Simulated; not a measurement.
# H2ClO (doublet): correlated methods under varied settings at distance Cl1–H2 along a hydrogen transfer = 1.398 Å

What do other methods and options give for H2ClO (doublet) at this geometry, and how long do they take?

Computed with an electronic-structure code, Gaussian basis. Level: the settings change from run to run.

10 further runs of the same task are left out: 2 for a mislabelled method, 2 for a known fault of the program, 4 that didn't finish, 2 set aside as unsound or not needed.

**1. The geometry**

The geometry derives from fragments relaxed apart (PBE0/def2-TZVP) and kept rigid, so it is no stationary point. A hydrogen atom is moved between rigid fragments.

4 atoms, charge 0, spin multiplicity 2.

Atoms are counted from 1 here; the program's logs count them from 0.

Bond lengths: Cl1–H2 1.398 Å, H2–O3 1.148 Å, O3–H4 0.973 Å. Angles: Cl1–H2–O3 180.0°, H2–O3–H4 105.0°.

**2. NEVPT2(13,7)/cc-pVDZ**

File in.yaml:

```yaml
crystal:
  periodic: [false, false, false]
  atoms:
    - {symbol: Cl, position_ang: [-0.840941, 0.017719, 0.000000]}
    - {symbol: H, position_ang: [0.557059, 0.017719, 0.000000]}
    - {symbol: O, position_ang: [1.705059, 0.017719, 0.000000]}
    - {symbol: H, position_ang: [1.956918, -0.922231, 0.000000]}
basis:
  gaussian: {orbitals: cc-pVDZ}
magnetization: {spin_polarized: false, initial_magnetization: 1}
hamiltonian: {pseudopotentials: {relativity: none}}
correlation: {method: sc_nevpt2, electrons: outside_noble_gas, active_space: {window: {electrons: 13, orbitals: 7}, states: [{multiplicity: 2, weights: [1, 1]}]}}
```

On the command line:

```console
> dft run in.yaml --threads 1 --pin off --events-out ev --progress --plain --max-ram 2393MiB
```

What it wrote:

```text
Functional definition: HF
  name "HF"
  cite "Fock, Z. Phys. 61, 126 (1930) doi:10.1007/BF01340294"
  parent pbe
  exchange = exact_x
  correlation = 0
743 factors; integrals over basis functions are off by at most 1.8e-7 eV
mean field evaluation 1: about -14568.4194 eV, gradient 2.3e1 eV
mean field evaluation 2: about -14568.4337 eV, gradient 2.3e1 eV
mean field evaluation 4: about -14569.7308 eV, gradient 2.2e0 eV
mean field evaluation 8: about -14569.8355 eV, gradient 1.3e0 eV
mean field evaluation 16: about -14569.8969 eV, gradient 1.8e-5 eV
mean field evaluation 32: about -14565.1465 eV, gradient 3.8e1 eV
mean field evaluation 64: about -14563.4507 eV, gradient 4.8e1 eV
mean field evaluation 96: about -14569.8969 eV, gradient 1.0e-5 eV
mean field evaluation 128: about -14569.8963 eV, gradient 1.5e-1 eV
mean field evaluation 160: about -14569.8969 eV, gradient 2.2e-6 eV
mean field -14570.05724295 eV, -535.4397277388 hartree, gradient 6.6e-6 eV, S^2 0.750000; 11 other end points of the search recorded, 0 dependent functions left out
reference -14570.05724295 eV, -535.4397277388 hartree; 14, 13 occupied and 28, 29 virtual orbitals, 743 factors
state -14569.98797734 eV, -535.4371822745 hartree
state -14569.82997258 eV, -535.4313757069 hartree
state -14569.98797734 eV, -535.4371822745 hartree; corrected -14577.53282430 eV, -535.7144502865 hartree
state -14569.82997258 eV, -535.4313757069 hartree; corrected -14577.92216259 eV, -535.7287582046 hartree
state -14569.41986457 eV, -535.4163045156 hartree
state -14568.66520083 eV, -535.3885711347 hartree
state -14569.41986457 eV, -535.4163045156 hartree; corrected -14578.21166057 eV, -535.7393970591 hartree
state -14568.66520083 eV, -535.3885711347 hartree; corrected -14577.10719544 eV, -535.6988087143 hartree
state -14569.98797734 eV, -535.4371822745 hartree; corrected -14577.53282430 eV, -535.7144502865 hartree
state -14569.82997258 eV, -535.4313757069 hartree; corrected -14577.92216259 eV, -535.7287582046 hartree
WARN: 5 active orbitals are nearly empty or full. The corrections depend on them more than the energy does, and are more stable in an active space without them
Total energy: -14577.72749345 eV, -535.7216042456 hartree
```

It took 2.7 s on 1 thread of Arm Neoverse V2, shared host.



**3. CCSDT(Q) on UHF/6-31G**

File in.yaml:

```yaml
crystal:
  periodic: [false, false, false]
  atoms:
    - {symbol: Cl, position_ang: [-0.840941, 0.017719, 0.000000]}
    - {symbol: H, position_ang: [0.557059, 0.017719, 0.000000]}
    - {symbol: O, position_ang: [1.705059, 0.017719, 0.000000]}
    - {symbol: H, position_ang: [1.956918, -0.922231, 0.000000]}
basis:
  gaussian: {orbitals: 6-31G}
magnetization: {spin_polarized: true, initial_magnetization: 1}
correlation: {method: ccsdt_q, electrons: outside_noble_gas}
```

The command is unchanged.

What it wrote:

```text
Functional definition: HF
  name "HF"
  cite "Fock, Z. Phys. 61, 126 (1930) doi:10.1007/BF01340294"
  parent pbe
  exchange = exact_x
  correlation = 0
475 factors; integrals over basis functions are off by at most 9.4e-8 eV
mean field evaluation 1: about -14566.5836 eV, gradient 1.6e1 eV
mean field evaluation 2: about -14566.5864 eV, gradient 1.6e1 eV
mean field evaluation 4: about -14568.0063 eV, gradient 2.1e0 eV
mean field evaluation 8: about -14568.0988 eV, gradient 3.0e-1 eV
mean field evaluation 16: about -14567.6761 eV, gradient 9.4e0 eV
mean field evaluation 32: about -14566.8352 eV, gradient 7.2e-2 eV
mean field evaluation 64: about -14568.0546 eV, gradient 1.4e0 eV
mean field evaluation 96: about -14567.9311 eV, gradient 4.1e-2 eV
mean field evaluation 128: about -14566.7714 eV, gradient 2.4e-3 eV
mean field evaluation 160: about -14566.6008 eV, gradient 5.9e-3 eV
mean field evaluation 192: about -14567.9299 eV, gradient 2.6e-1 eV
mean field evaluation 224: about -14566.7946 eV, gradient 5.7e-1 eV
mean field evaluation 256: about -14567.9311 eV, gradient 2.8e-6 eV
mean field -14568.10412216 eV, -535.3679518737 hartree, gradient 1.8e-6 eV, S^2 0.788486; 12 other end points of the search recorded, 0 dependent functions left out
determinant -14568.10412216 eV, -535.3679518737 hartree, with singles and doubles -14572.84051471 eV, -535.5420110896 hartree
determinant -14567.93114111 eV, -535.3615949373 hartree, with singles and doubles -14572.22228342 eV, -535.5192915087 hartree
determinant -14566.83527881 eV, -535.3213227406 hartree, with singles and doubles -14571.48083379 eV, -535.4920437374 hartree
determinant -14566.77136419 eV, -535.3189739216 hartree, with singles and doubles -14571.45406496 eV, -535.4910600008 hartree
determinant -14566.60083792 eV, -535.3127071968 hartree, with singles and doubles -14572.14844117 eV, -535.5165778561 hartree
6 core orbitals not correlated: weight in the atoms' cores, before any rotation towards them, 1.000 or more for the frozen orbitals, at most 0.000 for the correlated occupied ones
reference -14568.10412216 eV, -535.3679518737 hartree; 8, 7 occupied and 12, 13 virtual orbitals, 475 factors
second order -4.22920736 eV of doubles, -0.00000000 eV of singles
cycle   1  -4.45574107 eV  change   -2.3e-1 eV  update   6.8e-2
cycle   2  -4.70354206 eV  change   -2.5e-1 eV  update   2.7e-2
cycle   3  -4.79708556 eV  change   -9.4e-2 eV  update   1.7e-2
cycle   4  -4.80417021 eV  change   -7.1e-3 eV  update   7.5e-3
cycle   5  -4.80271672 eV  change    1.5e-3 eV  update   4.0e-3
cycle   6  -4.80323359 eV  change   -5.2e-4 eV  update   1.9e-3
cycle   7  -4.80364133 eV  change   -4.1e-4 eV  update   9.3e-4
cycle   8  -4.80377423 eV  change   -1.3e-4 eV  update   5.4e-4
cycle   9  -4.80368707 eV  change    8.7e-5 eV  update   3.4e-4
cycle  10  -4.80358924 eV  change    9.8e-5 eV  update   2.3e-4
cycle  11  -4.80362910 eV  change   -4.0e-5 eV  update   1.7e-4
cycle  12  -4.80364878 eV  change   -2.0e-5 eV  update   1.3e-4
cycle  13  -4.80370357 eV  change   -5.5e-5 eV  update   8.2e-5
cycle  14  -4.80371308 eV  change   -9.5e-6 eV  update   3.6e-5
cycle  15  -4.80370160 eV  change    1.1e-5 eV  update   1.2e-5
cycle  16  -4.80369614 eV  change    5.5e-6 eV  update   5.4e-6
cycle  17  -4.80369162 eV  change    4.5e-6 eV  update   2.7e-6
cycle  18  -4.80369030 eV  change    1.3e-6 eV  update   1.2e-6
perturbative correction -0.01262853 eV, -0.0004640899 hartree
Total energy: -14572.92044099 eV, -535.5449483261 hartree
```

Run time: 5.5 s. Hardware: 1 thread of Arm Neoverse V2, shared host.

From the report: ⟨S²⟩ of the determinant 0.788 (pure doublet: 0.75); correlation -4.8163 eV; T1 0.020; largest double amplitude 0.07.

**4. CCSD on UHF/6-31G***

Edit in.yaml of step 3 so:

```diff
@@ -8,4 +8,6 @@
 basis:
-  gaussian: {orbitals: 6-31G}
+  gaussian: {orbitals: "6-31G*"}
 magnetization: {spin_polarized: true, initial_magnetization: 1}
-correlation: {method: ccsdt_q, electrons: outside_noble_gas}
+correlation: {method: ccsd, electrons: outside_noble_gas, diis_vectors: 2}
+accuracy: high
+scf: {lower_state_search: off}
```

Launched as before.

What it wrote:

```text
Functional definition: HF
  name "HF"
  cite "Fock, Z. Phys. 61, 126 (1930) doi:10.1007/BF01340294"
  parent pbe
  exchange = exact_x
  correlation = 0
these checks for a lower state are left out or cut short: stability, starts, cluster_reference, orbital_swaps, neighbouring_geometries, increment
660 factors; integrals over basis functions are off by at most 3.3e-9 eV
mean field evaluation 1: about -14567.4266 eV, gradient 1.7e1 eV
mean field evaluation 2: about -14567.4447 eV, gradient 1.7e1 eV
mean field evaluation 4: about -14568.9096 eV, gradient 2.4e0 eV
mean field evaluation 8: about -14569.0183 eV, gradient 3.4e-1 eV
mean field evaluation 16: about -14569.0252 eV, gradient 8.3e-7 eV
mean field -14569.02517031 eV, -535.4017997689 hartree, gradient 2.9e-8 eV, S^2 0.792475; 0 other end points of the search recorded, 0 dependent functions left out
6 core orbitals not correlated: weight in the atoms' cores, before any rotation towards them, 1.000 or more for the frozen orbitals, at most 0.000 for the correlated occupied ones
reference -14569.02517031 eV, -535.4017997689 hartree; 8, 7 occupied and 24, 25 virtual orbitals, 660 factors
second order -8.06208110 eV of doubles, -0.00000000 eV of singles
cycle   1  -8.54219749 eV  change   -4.8e-1 eV  update   6.6e-2
cycle   2  -8.79822292 eV  change   -2.6e-1 eV  update   2.6e-2
cycle   3  -8.85952924 eV  change   -6.1e-2 eV  update   1.6e-2
cycle   4  -8.86968704 eV  change   -1.0e-2 eV  update   7.9e-3
cycle   5  -8.87161225 eV  change   -1.9e-3 eV  update   4.6e-3
cycle   6  -8.87026873 eV  change    1.3e-3 eV  update   2.0e-3
cycle   7  -8.86882742 eV  change    1.4e-3 eV  update   1.3e-3
cycle   8  -8.86847869 eV  change    3.5e-4 eV  update   6.7e-4
cycle   9  -8.86813179 eV  change    3.5e-4 eV  update   4.7e-4
cycle  10  -8.86815264 eV  change   -2.1e-5 eV  update   2.9e-4
cycle  11  -8.86811178 eV  change    4.1e-5 eV  update   2.0e-4
cycle  12  -8.86820719 eV  change   -9.5e-5 eV  update   1.6e-4
cycle  13  -8.86824987 eV  change   -4.3e-5 eV  update   1.2e-4
cycle  14  -8.86827475 eV  change   -2.5e-5 eV  update   7.2e-5
cycle  15  -8.86827988 eV  change   -5.1e-6 eV  update   4.3e-5
cycle  16  -8.86827952 eV  change    3.6e-7 eV  update   1.5e-5
cycle  17  -8.86827378 eV  change    5.7e-6 eV  update   1.0e-5
cycle  18  -8.86826693 eV  change    6.8e-6 eV  update   8.2e-6
cycle  19  -8.86826612 eV  change    8.1e-7 eV  update   4.0e-6
cycle  20  -8.86826542 eV  change    7.1e-7 eV  update   1.8e-6
cycle  21  -8.86826621 eV  change   -8.0e-7 eV  update   7.2e-7
cycle  22  -8.86826647 eV  change   -2.6e-7 eV  update   4.6e-7
cycle  23  -8.86826679 eV  change   -3.2e-7 eV  update   2.0e-7
cycle  24  -8.86826698 eV  change   -1.9e-7 eV  update   1.1e-7
cycle  25  -8.86826706 eV  change   -7.9e-8 eV  update   6.7e-8
cycle  26  -8.86826707 eV  change   -1.6e-8 eV  update   4.0e-8
cycle  27  -8.86826709 eV  change   -1.5e-8 eV  update   2.9e-8
cycle  28  -8.86826685 eV  change    2.4e-7 eV  update   7.3e-8
cycle  29  -8.86826682 eV  change    3.1e-8 eV  update   2.8e-8
cycle  30  -8.86826679 eV  change    2.8e-8 eV  update   1.6e-8
cycle  31  -8.86826678 eV  change    8.4e-9 eV  update   1.1e-8
cycle  32  -8.86826677 eV  change    8.7e-9 eV  update   8.7e-9
cycle  33  -8.86826677 eV  change  -2.8e-10 eV  update   6.3e-9
cycle  34  -8.86826677 eV  change  -2.0e-10 eV  update   4.5e-9
cycle  35  -8.86826678 eV  change   -3.4e-9 eV  update   2.6e-9
cycle  36  -8.86826678 eV  change   -2.7e-9 eV  update   1.8e-9
cycle  37  -8.86826678 eV  change  -6.0e-10 eV  update  8.4e-10
Total energy: -14577.89343709 eV, -535.7277025620 hartree
Checks for a lower state left out: stability, starts, cluster_reference, orbital_swaps, neighbouring_geometries, increment
```

It took 1.4 s on 1 thread of Arm Neoverse V2, shared host.

From the report: ⟨S²⟩ of the determinant 0.792 (pure doublet: 0.75); correlation -8.8683 eV; T1 0.021; largest double amplitude 0.06.

**5. MP2 on UHF/6-31G**

Edit in.yaml of step 4 so:

```diff
@@ -8,6 +8,5 @@
 basis:
-  gaussian: {orbitals: "6-31G*"}
+  gaussian: {orbitals: 6-31G}
 magnetization: {spin_polarized: true, initial_magnetization: 1}
-correlation: {method: ccsd, electrons: outside_noble_gas, diis_vectors: 2}
-accuracy: high
+correlation: {method: mp2, electrons: valence}
 scf: {lower_state_search: off}
```

Launched as before.

What it wrote:

```text
Functional definition: HF
  name "HF"
  cite "Fock, Z. Phys. 61, 126 (1930) doi:10.1007/BF01340294"
  parent pbe
  exchange = exact_x
  correlation = 0
these checks for a lower state are left out or cut short: stability, starts, cluster_reference, orbital_swaps, neighbouring_geometries, increment
279 factors; integrals over basis functions are off by at most 3.0e-4 eV
mean field evaluation 1: about -14566.5836 eV, gradient 1.6e1 eV
mean field evaluation 2: about -14566.5863 eV, gradient 1.6e1 eV
mean field evaluation 4: about -14568.0061 eV, gradient 2.1e0 eV
mean field evaluation 8: about -14568.0986 eV, gradient 3.0e-1 eV
mean field -14568.10399452 eV, -535.3679471830 hartree, gradient 1.8e-6 eV, S^2 0.788485; 0 other end points of the search recorded, 0 dependent functions left out
6 core orbitals not correlated: weight in the atoms' cores, before any rotation towards them, 1.000 or more for the frozen orbitals, at most 0.000 for the correlated occupied ones
reference -14568.10399452 eV, -535.3679471830 hartree; 8, 7 occupied and 12, 13 virtual orbitals, 279 factors
second order -4.22911680 eV of doubles, -0.00000000 eV of singles
Total energy: -14572.33311132 eV, -535.5233643589 hartree
Checks for a lower state left out: stability, starts, cluster_reference, orbital_swaps, neighbouring_geometries, increment
```

It took 0.12 s on 1 thread of Arm Neoverse V2, shared host.

From the report: ⟨S²⟩ of the determinant 0.788 (pure doublet: 0.75).

[end of part 1 of 2]
